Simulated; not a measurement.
In PBE in a plane-wave PAW code, VSi$_{2}$ in the hexagonal phase (P6_422; Si on 6i, V on 3c) relaxes to a = 4.566 Å, c = 6.367 Å. Against the elements it lies at -0.48 eV/atom, with no fitted shifts.

Electronic character: metallic (no gap). The magnetic state found is non-magnetic (starting moments vanished).

An equation-of-state fit gives a bulk modulus of 173 GPa.

Measured, for comparison: ΔH_f (eV/atom) -0.42 [room temperature; 298 K; as given in Amanda Wang, Ryan Kingsbury, Matthew McDermott et al., Scientific Reports (2021), doi:10.1038/s41598-021-94550-5] against -0.48. The calculation is for a static lattice.

The workflow started from an entry of the Crystallography Open Database (COD). Whether it is the stable phase at ambient conditions was not checked. The PBE relaxation kept the symmetry of its start; whether a distortion lowers the energy is not shown. The workflow began spin-polarised and lost its moments. The references are the lowest solids computed at this level, not always the standard phases.

Potentials: the later of the program's two PAW sets.
